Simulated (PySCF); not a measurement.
# SOF2 (SMILES O=S(F)F) at 6 levels

Aim: a comparison of 6 runs (HF/STO-3G, HF/3-21G, B2PLYP/aug-cc-pVDZ, BHLYP/aug-cc-pVDZ, wB97X/aug-cc-pVDZ, SCS-MP2/aug-cc-pVDZ) of SOF2. 

Program for the calculation: PySCF 2.14.0.

1 further run of the same task is left out (set aside as unsound or not needed). Runs told in other sessions of the task aren't counted.

## (1) The system as given

The species is SOF2 (4 atoms), meant as a singlet with charge 0. As SMILES, `O=S(F)F`. The coordinates come from a PBE0-D4/def2-TZVP relaxation.

Bond lengths: O1–S2 1.419 Å, S2–F3 1.588 Å, S2–F4 1.588 Å. Angles: O1–S2–F3 106.5°, O1–S2–F4 106.4°, F3–S2–F4 93.0°.

## (2) The energy at HF/STO-3G (run 1)

job.py

```python
from pyscf import gto

mol = gto.M(
    atom=[
    ('O', (0.932400, 0.066600, -1.017800)),
    ('S', (-0.151300, -0.426200, -0.245700)),
    ('F', (-1.124400, 0.804200, 0.000400)),
    ('F', (0.343300, -0.444600, 1.263100)),
],
    verbose=3,
    max_memory=1860,
    basis='sto-3g',
    charge=0,
    spin=0,
)

mf = mol.RHF()
mf.conv_tol = 1e-10
mf.kernel()
if not mf.converged:
    mf = mf.newton().run(mf.mo_coeff, mf.mo_occ)

e_tot = mf.e_tot
print('E = %.10f Eh' % e_tot)
```

On the command line:

```
OMP_NUM_THREADS=1 python job.py
```

The program printed:

```text
converged SCF energy = -662.83980334576
E = -662.8398033458 Eh
```

Wall time 0.76 s (1 thread of Arm Neoverse V1, shared host); peak memory 0.12 GiB.

## (3) The energy at HF/3-21G (run 2)

input.xyz

```xyz
4

O      0.932400     0.066600    -1.017800
S     -0.151300    -0.426200    -0.245700
F     -1.124400     0.804200     0.000400
F      0.343300    -0.444600     1.263100
```

calc.py

```python
# O=S(F)F
from pyscf import gto

mol = gto.M(
    atom='input.xyz',
    spin=0,
    max_memory=1860,
    verbose=4,
    charge=0,
    basis='3-21g',
)

calc0 = mol.RHF()
calc0.conv_tol = 1e-10
calc0.kernel()
if not calc0.converged:
    calc0 = calc0.newton().run(calc0.mo_coeff, calc0.mo_occ)

e_tot = calc0.e_tot
print(f'total energy: {e_tot:.8f} hartree')
```

On the command line:

```
OMP_NUM_THREADS=1 python calc.py
```

The program printed:

```text
PySCF version 2.14.0

[INPUT] num. atoms = 4
[INPUT] num. electrons = 42
[INPUT] charge = 0
[INPUT] spin (= nelec alpha-beta = 2S) = 0
[INPUT] symmetry False subgroup None
[INPUT] Mole.unit = angstrom
[INPUT] Symbol           X                Y                Z      unit          X                Y                Z       unit  Magmom
[INPUT]  1 O      0.932400000000   0.066600000000  -1.017800000000 AA    1.761980638544   0.125855759896  -1.923363249582 Bohr   0.0
[INPUT]  2 S     -0.151300000000  -0.426200000000  -0.245700000000 AA   -0.285915562647  -0.805401274290  -0.464305708806 Bohr   0.0
[INPUT]  3 F     -1.124400000000   0.804200000000   0.000400000000 AA   -2.124808054461   1.519717749375   0.000755890450 Bohr   0.0
[INPUT]  4 F      0.343300000000  -0.444600000000   1.263100000000 AA    0.648742978563  -0.840172234982   2.386913067938 Bohr   0.0

nuclear repulsion = 193.929517224793
number of shells = 22
number of NR pGTOs = 72
number of NR cGTOs = 40
basis = 3-21g
ecp = {}

******** <class 'pyscf.scf.hf.RHF'> ********
method = RHF
initial guess = minao
damping factor = 0
level_shift factor = 0
DIIS = <class 'pyscf.scf.diis.CDIIS'>
diis_start_cycle = 1
diis_space = 8
diis_damp = 0
SCF conv_tol = 1e-10
SCF conv_tol_grad = None
SCF max_cycles = 50
direct_scf = True
direct_scf_tol = 1e-13
Set gradient conv threshold to 1e-05
Initial guess from minao.
init E= -668.247358481949
  HOMO = -0.350153059049877  LUMO = 0.0433346433449504  gap/eV = 10.70735
cycle= 1 E= -667.484980585997  delta_E= 0.762  |g|= 0.805  |ddm|=  2.5
  HOMO = -0.441417209606846  LUMO = 0.0710308153492507  gap/eV = 13.94442
cycle= 2 E= -667.583513653677  delta_E= -0.0985  |g|= 0.517  |ddm|=  1.2
  HOMO = -0.49773100876737  LUMO = 0.101373919430435  gap/eV = 16.30248
cycle= 3 E= -667.630855539246  delta_E= -0.0473  |g|= 0.0882  |ddm|= 0.419
  HOMO = -0.479368884990647  LUMO = 0.116664018710237  gap/eV = 16.21888
cycle= 4 E= -667.632480441478  delta_E= -0.00162  |g|= 0.0304  |ddm|= 0.0825
  HOMO = -0.479120351056454  LUMO = 0.121436507658466  gap/eV = 16.34198
cycle= 5 E= -667.632904669249  delta_E= -0.000424  |g|= 0.0112  |ddm|= 0.0488
  HOMO = -0.479849563340123  LUMO = 0.120726833671948  gap/eV = 16.34252
cycle= 6 E= -667.632985445211  delta_E= -8.08e-05  |g|= 0.00258  |ddm|= 0.0277
  HOMO = -0.479615187036913  LUMO = 0.121133325194283  gap/eV = 16.34720
cycle= 7 E= -667.632991538575  delta_E= -6.09e-06  |g|= 0.000452  |ddm|= 0.00938
  HOMO = -0.479603121703486  LUMO = 0.121173230796646  gap/eV = 16.34796
cycle= 8 E= -667.632991686809  delta_E= -1.48e-07  |g|= 0.000105  |ddm|= 0.00134
  HOMO = -0.479606039444737  LUMO = 0.121164788493457  gap/eV = 16.34781
cycle= 9 E= -667.632991695253  delta_E= -8.44e-09  |g|= 1.84e-05  |ddm|= 0.000262
  HOMO = -0.479605634141151  LUMO = 0.121165081420251  gap/eV = 16.34780
cycle= 10 E= -667.632991695528  delta_E= -2.75e-10  |g|= 4.59e-06  |ddm|= 4.78e-05
  HOMO = -0.479604768297686  LUMO = 0.121165387600378  gap/eV = 16.34779
cycle= 11 E= -667.632991695546  delta_E= -1.84e-11  |g|= 1.45e-06  |ddm|= 1.25e-05
  HOMO = -0.479604540533759  LUMO = 0.121165311591918  gap/eV = 16.34778
Extra cycle  E= -667.632991695548  delta_E= -1.14e-12  |g|= 7.8e-07  |ddm|= 2.58e-06
converged SCF energy = -667.632991695548
total energy: -667.63299170 hartree
```

Wall time 0.8 s (1 thread of Arm Neoverse V1, shared host); peak memory 0.12 GiB.

Run 3 isn't shown in full; the table further down has it.

## (4) A single-point energy at BHLYP/aug-cc-pVDZ (run 4)

run.py

```python
from pyscf import gto, dft

mol = gto.M(
    atom='''
O      1.761981     0.125856    -1.923363
S     -0.285916    -0.805401    -0.464306
F     -2.124808     1.519718     0.000756
F      0.648743    -0.840172     2.386913
''',
    max_memory=1860,
    unit='bohr',
    charge=0,
    verbose=4,
    spin=0,
    basis='aug-cc-pvdz',
)

mf = dft.RKS(mol, xc='bhandhlyp')
mf.grids.level = 5
mf.conv_tol = 1e-10
mf.kernel()
if not mf.converged:
    mf = mf.newton().run(mf.mo_coeff, mf.mo_occ)

e_tot = mf.e_tot
print('Final energy', e_tot)
```

On the command line:

```
OMP_NUM_THREADS=1 python run.py
```

The program printed:

```text
PySCF version 2.14.0

[INPUT] num. atoms = 4
[INPUT] num. electrons = 42
[INPUT] charge = 0
[INPUT] spin (= nelec alpha-beta = 2S) = 0
[INPUT] symmetry False subgroup None
[INPUT] Mole.unit = bohr
[INPUT] Symbol           X                Y                Z      unit          X                Y                Z       unit  Magmom
[INPUT]  1 O      0.932400191274   0.066600127058  -1.017799867927 AA    1.761981000000   0.125856000000  -1.923363000000 Bohr   0.0
[INPUT]  2 S     -0.151300231437  -0.426199854852  -0.245700154093 AA   -0.285916000000  -0.805401000000  -0.464306000000 Bohr   0.0
[INPUT]  3 F     -1.124399971181   0.804200132625   0.000400057971 AA   -2.124808000000   1.519718000000   0.000756000000 Bohr   0.0
[INPUT]  4 F      0.343300011344  -0.444599875653   1.263099964049 AA    0.648743000000  -0.840172000000   2.386913000000 Bohr   0.0

nuclear repulsion = 193.929510753603
number of shells = 32
number of NR pGTOs = 155
number of NR cGTOs = 96
basis = aug-cc-pvdz
ecp = {}

******** <class 'pyscf.dft.rks.RKS'> ********
method = RKS
initial guess = minao
damping factor = 0
level_shift factor = 0
DIIS = <class 'pyscf.scf.diis.CDIIS'>
diis_start_cycle = 1
diis_space = 8
diis_damp = 0
SCF conv_tol = 1e-10
SCF conv_tol_grad = None
SCF max_cycles = 50
direct_scf = True
direct_scf_tol = 1e-13
XC library pyscf.dft.libxc version 7.0.0
    S. Lehtola, C. Steigemann, M. J.T. Oliveira, and M. A.L. Marques.,  SoftwareX 7, 1–5 (2018)
XC functionals = bhandhlyp
    Defined through Gaussian implementation.
radial grids:
    Treutler-Ahlrichs [JCP 102, 346 (1995); DOI:10.1063/1.469408] (M4) radial grids

becke partition: Becke, JCP 88, 2547 (1988); DOI:10.1063/1.454033
pruning grids: <function nwchem_prune>
grids dens level: 5
symmetrized grids: False
atomic radii adjust function: <function treutler_atomic_radii_adjust>
small_rho_cutoff = 0
Set gradient conv threshold to 1e-05
Initial guess from minao.
tot grids = 173784
init E= -673.813579440339
  HOMO = -0.357886585621732  LUMO = -0.0450063154626044  gap/eV = 8.51391
cycle= 1 E= -672.810436194071  delta_E=    1  |g|= 0.921  |ddm|= 2.23
  HOMO = -0.355421077160228  LUMO = -0.05510643045573  gap/eV = 8.17198
cycle= 2 E= -672.651403003084  delta_E= 0.159  |g|= 1.31  |ddm|= 1.42
  HOMO = -0.428167983229047  LUMO = -0.02533043500988  gap/eV = 10.96177
cycle= 3 E= -672.967003043769  delta_E= -0.316  |g|= 0.183  |ddm|= 0.904
  HOMO = -0.412359954129647  LUMO = -0.0156137376099927  gap/eV = 10.79601
cycle= 4 E= -672.972752009287  delta_E= -0.00575  |g|= 0.0491  |ddm|= 0.137
  HOMO = -0.411376387789153  LUMO = -0.0122187844981063  gap/eV = 10.86163
cycle= 5 E= -672.973164588538  delta_E= -0.000413  |g|= 0.0101  |ddm|= 0.0427
  HOMO = -0.413044187070564  LUMO = -0.0132232533915762  gap/eV = 10.87968
cycle= 6 E= -672.973185915437  delta_E= -2.13e-05  |g|= 0.00133  |ddm|= 0.00877
  HOMO = -0.412857181386185  LUMO = -0.0130317763191998  gap/eV = 10.87980
cycle= 7 E= -672.973186970628  delta_E= -1.06e-06  |g|= 0.00039  |ddm|= 0.00333
  HOMO = -0.412905409049499  LUMO = -0.0130886902440581  gap/eV = 10.87957
cycle= 8 E= -672.973187048551  delta_E= -7.79e-08  |g|= 8.29e-05  |ddm|= 0.000932
  HOMO = -0.41289437027214  LUMO = -0.0130764864490702  gap/eV = 10.87960
cycle= 9 E= -672.973187051765  delta_E= -3.21e-09  |g|= 1.91e-05  |ddm|= 0.000162
  HOMO = -0.412895160647031  LUMO = -0.0130756688899138  gap/eV = 10.87964
cycle= 10 E= -672.973187051927  delta_E= -1.62e-10  |g|= 4.52e-06  |ddm|= 3.33e-05
  HOMO = -0.412895629761937  LUMO = -0.0130755772594524  gap/eV = 10.87966
cycle= 11 E= -672.973187051932  delta_E= -4.77e-12  |g|= 2.46e-06  |ddm|= 7.29e-06
  HOMO = -0.412895689863913  LUMO = -0.0130756537824706  gap/eV = 10.87966
Extra cycle  E= -672.973187051931  delta_E= 4.55e-13  |g|= 3.13e-06  |ddm|= 3.38e-06
converged SCF energy = -672.973187051931
Final energy -672.9731870519313
```

Wall time 15 s (1 thread of Arm Neoverse V1, shared host); peak memory 0.48 GiB.

Run 5 isn't shown in full; the table further down has it.

## (5) The energy at SCS-MP2/aug-cc-pVDZ (run 6)

calc.py

```python
from pyscf import gto, mp

mol = gto.M(
    atom='''
O      1.761981     0.125856    -1.923363
S     -0.285916    -0.805401    -0.464306
F     -2.124808     1.519718     0.000756
F      0.648743    -0.840172     2.386913
''',
    verbose=4,
    max_memory=1860,
    basis='aug-cc-pvdz',
    charge=0,
    unit='bohr',
    spin=0,
)

mf = mol.RHF()
mf.conv_tol = 1e-10
mf.kernel()
if not mf.converged:
    mf = mf.newton().run(mf.mo_coeff, mf.mo_occ)

pt = mp.MP2(mf, frozen=8).run()
e_final = mf.e_tot + 1.2 * pt.e_corr_os + pt.e_corr_ss / 3
print('E = %.10f Eh' % e_final)
```

On the command line:

```
OMP_NUM_THREADS=1 python calc.py
```

The program printed:

```text
PySCF version 2.14.0

[INPUT] num. atoms = 4
[INPUT] num. electrons = 42
[INPUT] charge = 0
[INPUT] spin (= nelec alpha-beta = 2S) = 0
[INPUT] symmetry False subgroup None
[INPUT] Mole.unit = bohr
[INPUT] Symbol           X                Y                Z      unit          X                Y                Z       unit  Magmom
[INPUT]  1 O      0.932400191274   0.066600127058  -1.017799867927 AA    1.761981000000   0.125856000000  -1.923363000000 Bohr   0.0
[INPUT]  2 S     -0.151300231437  -0.426199854852  -0.245700154093 AA   -0.285916000000  -0.805401000000  -0.464306000000 Bohr   0.0
[INPUT]  3 F     -1.124399971181   0.804200132625   0.000400057971 AA   -2.124808000000   1.519718000000   0.000756000000 Bohr   0.0
[INPUT]  4 F      0.343300011344  -0.444599875653   1.263099964049 AA    0.648743000000  -0.840172000000   2.386913000000 Bohr   0.0

nuclear repulsion = 193.929510753603
number of shells = 32
number of NR pGTOs = 155
number of NR cGTOs = 96
basis = aug-cc-pvdz
ecp = {}

******** <class 'pyscf.scf.hf.RHF'> ********
method = RHF
initial guess = minao
damping factor = 0
level_shift factor = 0
DIIS = <class 'pyscf.scf.diis.CDIIS'>
diis_start_cycle = 1
diis_space = 8
diis_damp = 0
SCF conv_tol = 1e-10
SCF conv_tol_grad = None
SCF max_cycles = 50
direct_scf = True
direct_scf_tol = 1e-13
Set gradient conv threshold to 1e-05
Initial guess from minao.
init E= -672.073823771343
  HOMO = -0.353340858160326  LUMO = 0.0119500398012322  gap/eV = 9.94007
cycle= 1 E= -671.097246788138  delta_E= 0.977  |g|= 0.83  |ddm|= 2.25
  HOMO = -0.493352389504644  LUMO = 0.0209169882856379  gap/eV = 13.99398
cycle= 2 E= -671.180503143382  delta_E= -0.0833  |g|= 0.554  |ddm|= 0.931
  HOMO = -0.512593798931936  LUMO = 0.0602591149329506  gap/eV = 15.58812
cycle= 3 E= -671.236572866314  delta_E= -0.0561  |g|= 0.0789  |ddm|= 0.392
  HOMO = -0.494973980190468  LUMO = 0.06666374368322  gap/eV = 15.28294
cycle= 4 E= -671.237908380623  delta_E= -0.00134  |g|= 0.0252  |ddm|= 0.0702
  HOMO = -0.497629271954177  LUMO = 0.0669910321029521  gap/eV = 15.36410
cycle= 5 E= -671.238128389655  delta_E= -0.00022  |g|= 0.0104  |ddm|= 0.0405
  HOMO = -0.498270170818058  LUMO = 0.0667211737403672  gap/eV = 15.37420
cycle= 6 E= -671.238161148777  delta_E= -3.28e-05  |g|= 0.00278  |ddm|= 0.0132
  HOMO = -0.498179208144697  LUMO = 0.0667230873062605  gap/eV = 15.37177
cycle= 7 E= -671.238168381723  delta_E= -7.23e-06  |g|= 0.000602  |ddm|= 0.0103
  HOMO = -0.498146323713608  LUMO = 0.0667567495370527  gap/eV = 15.37180
cycle= 8 E= -671.238168666635  delta_E= -2.85e-07  |g|= 0.000122  |ddm|= 0.00165
  HOMO = -0.498142757716417  LUMO = 0.0667549908582892  gap/eV = 15.37165
cycle= 9 E= -671.238168679065  delta_E= -1.24e-08  |g|= 3.47e-05  |ddm|= 0.000321
  HOMO = -0.498146803466212  LUMO = 0.0667554079206996  gap/eV = 15.37177
cycle= 10 E= -671.238168680134  delta_E= -1.07e-09  |g|= 1.33e-05  |ddm|= 7.31e-05
  HOMO = -0.498150131964543  LUMO = 0.0667551121093721  gap/eV = 15.37185
cycle= 11 E= -671.238168680323  delta_E= -1.89e-10  |g|= 3.16e-06  |ddm|= 3.75e-05
  HOMO = -0.498150345038296  LUMO = 0.0667553595513368  gap/eV = 15.37187
cycle= 12 E= -671.23816868033  delta_E= -7.5e-12  |g|= 9.2e-07  |ddm|= 8.97e-06
  HOMO = -0.498150473572061  LUMO = 0.0667553576533315  gap/eV = 15.37187
Extra cycle  E= -671.238168680335  delta_E= -5.23e-12  |g|= 4.69e-07  |ddm|= 1.37e-06
converged SCF energy = -671.238168680335

******** <class 'pyscf.mp.mp2.RMP2'> ********
nocc = 13, nmo = 88
frozen orbitals 8
E(RMP2) = -672.002385061352  E_corr = -0.764216381017023
E(SCS-RMP2) = -671.9704924474  E_corr = -0.732323767064516
E_corr(same-spin) = -0.213156796333744
E_corr(oppo-spin) = -0.551059584683279
E = -671.9704924474 Eh
```

It took 2.5 s on 1 thread of Arm Neoverse V1, shared host; peak memory 0.24 GiB.

## (6) All runs side by side

```
run                level  frozen core orbitals  integration grid  energy (Eh)  dipole moment (D) of the reference  HOMO energy (eV)  LUMO energy (eV)  wall time
  1            HF/STO-3G                     –                 –  -662.839803                                2.37             -7.81              9.02     0.76 s
  2             HF/3-21G                     –                 –  -667.632992                                2.92            -13.05              3.30      0.8 s
  3   B2PLYP/aug-cc-pVDZ                     8                 5  -672.774812                                1.91            -11.17             -0.02       16 s
  4    BHLYP/aug-cc-pVDZ                     –                 5  -672.973187                                1.90            -11.24             -0.36       15 s
  5    wB97X/aug-cc-pVDZ                     –                 5  -673.027606                                1.75            -12.17              0.91       23 s
  6  SCS-MP2/aug-cc-pVDZ                     8                 –  -671.970492                                2.11            -13.56              1.82      2.5 s
```

## (7) What came out

| quantity | value |
| --- | --- |
| run 6: total energy | -671.97049 Eh |
| run 6: dipole moment (Hartree–Fock density) | 2.11 D |
| run 6: HOMO energy (Hartree–Fock orbitals) | -13.56 eV |
| run 6: LUMO energy (Hartree–Fock orbitals) | 1.82 eV |
| run 6: HOMO–LUMO gap (Hartree–Fock orbitals) | 15.37 eV |
| run 6: correlation energy (8 core orbitals frozen) | -732.3 mEh |

In words: Over runs 1, 2, 3, 4, 5 the dipole moment (its size) runs from 1.75 D (wB97X/aug-cc-pVDZ) to 2.92 D (HF/3-21G). The two ends differ in method and basis. Over runs 1, 2, 3, 4, 5 the HOMO–LUMO gap runs from 10.88 eV (BHLYP/aug-cc-pVDZ) to 16.83 eV (HF/STO-3G). Totals of different functionals can't be ranked against each other. In run 1 the basis is minimal, so the values are rough. All runs together took 58 s, the longest 23 s.
